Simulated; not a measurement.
# SiH5 (doublet): trial inputs and their diagnosis at distance Si1–H5 along a hydrogen transfer = 1.785 Å

2 inputs are run for SiH5 (doublet) as typed; the log has to tell whether the result can be used and what must change.

Computed with an electronic-structure code, Gaussian basis. Level: the settings change from run to run.

11 further runs of the same task are left out: 1 for a mislabelled method, 8 that didn't finish, 2 set aside as unsound or not needed.

### Step 1. The system

The geometry derives from fragments relaxed apart (PBE0/def2-TZVP) and kept rigid, so it is no stationary point. A hydrogen atom is moved between rigid fragments.

6 atoms, charge 0, spin multiplicity 2.

Atoms are counted from 1 here; the program's logs count them from 0.

Bond lengths: Si1–H2 1.485 Å, Si1–H3 1.485 Å, Si1–H4 1.485 Å, H5–H6 0.745 Å. Angles: H2–Si1–H3 109.5°, H2–Si1–H4 109.5°, H3–Si1–H4 109.5°.

### Step 2. Input 1

Contents of in.yaml:

```yaml
crystal:
  periodic: [false, false, false]
  atoms:
    - {symbol: Si, position_ang: [-0.086124, 0.000000, 0.000000]}
    - {symbol: H, position_ang: [-0.580995, 1.399708, 0.000000]}
    - {symbol: H, position_ang: [-0.580995, -0.699854, 1.212183]}
    - {symbol: H, position_ang: [-0.580995, -0.699854, -1.212183]}
    - {symbol: H, position_ang: [1.698876, 0.000000, 0.000000]}
    - {symbol: H, position_ang: [2.443876, 0.000000, 0.000000]}
basis:
  gaussian: {orbitals: 6-31G}
magnetization: {spin_polarized: false, initial_magnetization: 1}
correlation: {method: fic_mrcisd_q, electrons: outside_noble_gas, active_space: {window: {electrons: 1, orbitals: 3}, states: [{multiplicity: 2, weights: [1, 0.5, 0.5, 0.5]}], root: 1}}
```

On the command line:

```console
dft run in.yaml --threads 1 --pin off --events-out ev --progress --plain --max-ram 2393MiB
```

Standard output:

```text
Functional definition: HF
  name "HF"
  cite "Fock, Z. Phys. 61, 126 (1930) doi:10.1007/BF01340294"
  parent pbe
  exchange = exact_x
  correlation = 0
507 factors; integrals over basis functions are off by at most 1.4e-7 eV
mean field evaluation 1: about -7935.7917 eV, gradient 7.9e0 eV
mean field evaluation 2: about -7935.7938 eV, gradient 7.9e0 eV
mean field evaluation 4: about -7936.2318 eV, gradient 3.2e-1 eV
mean field evaluation 8: about -7936.2337 eV, gradient 1.7e-6 eV
mean field -7936.23368601 eV, -291.6512085885 hartree, gradient 6.5e-6 eV, S^2 0.750000; 0 other end points of the search recorded, 0 dependent functions left out
reference -7936.23368601 eV, -291.6512085885 hartree; 10, 9 occupied and 13, 14 virtual orbitals, 507 factors
Error: 4 states are sought, and the space of determinants holds 3 states of this symmetry and spin
```

Wall time 0.27 s (1 thread of Arm Neoverse N1, shared host).

What is wrong: The run stopped with an error. It says: «4 states are sought, and the space of determinants holds 3 states of this symmetry and spin». Cure: ask for fewer states or enlarge the space.

### Step 3. Input 2

Contents of in.yaml:

```yaml
crystal:
  periodic: [false, false, false]
  atoms:
    - {symbol: Si, position_ang: [-0.086124, 0.000000, 0.000000]}
    - {symbol: H, position_ang: [-0.580995, 1.399708, 0.000000]}
    - {symbol: H, position_ang: [-0.580995, -0.699854, 1.212183]}
    - {symbol: H, position_ang: [-0.580995, -0.699854, -1.212183]}
    - {symbol: H, position_ang: [1.698876, 0.000000, 0.000000]}
    - {symbol: H, position_ang: [2.443876, 0.000000, 0.000000]}
basis:
  gaussian: {orbitals: cc-pVDZ, point_charges: [{charge: 1.00, position_ang: [5.068, -0.382, 0.183]}]}
magnetization: {spin_polarized: false, initial_magnetization: 1}
correlation: {active_space: {window: {electrons: 3, orbitals: 3}, states: [{multiplicity: 2, irrep: 12, weights: [1]}]}}
scf: {lower_state_search: off}
```

Launched as before.

Standard output:

```text
Functional definition: HF
  name "HF"
  cite "Fock, Z. Phys. 61, 126 (1930) doi:10.1007/BF01340294"
  parent pbe
  exchange = exact_x
  correlation = 0
these checks for a lower state are left out or cut short: stability, starts, cluster_reference, orbital_swaps, neighbouring_geometries, increment
782 factors; integrals over basis functions are off by at most 1.9e-7 eV
mean field evaluation 1: about -7937.4773 eV, gradient 9.8e0 eV
mean field evaluation 2: about -7937.4785 eV, gradient 9.8e0 eV
mean field evaluation 4: about -7938.1490 eV, gradient 5.2e-1 eV
mean field evaluation 8: about -7938.1515 eV, gradient 5.5e-4 eV
mean field -7938.15147788 eV, -291.7216861399 hartree, gradient 2.1e-6 eV, S^2 0.750000; 0 other end points of the search recorded, 0 dependent functions left out
reference -7938.15147788 eV, -291.7216861399 hartree; 10, 9 occupied and 33, 34 virtual orbitals, 782 factors
Error: the irrep 12 is not accepted for these orbitals, which take A, or 1 to 1
```

Wall time 0.48 s (1 thread of Arm Neoverse N1, shared host).

Diagnosis: The run stopped with an error. The symmetry label isn't in the molecule's group. Cure: name an irrep that the log lists.

### Step 4. Summary

| input | level | ended | cause | time |
| --- | --- | --- | --- | --- |
| 1 | MRCISD+Q(1,3)/6-31G | stopped by an error | 4 states are sought, and the space of determinants holds 3 states of this symmetry and spin | 0.27 s |
| 2 | CASSCF(3,3)/cc-pVDZ | stopped by an error | the symmetry label isn't in the molecule's group | 0.48 s |

2 stopped by an error.
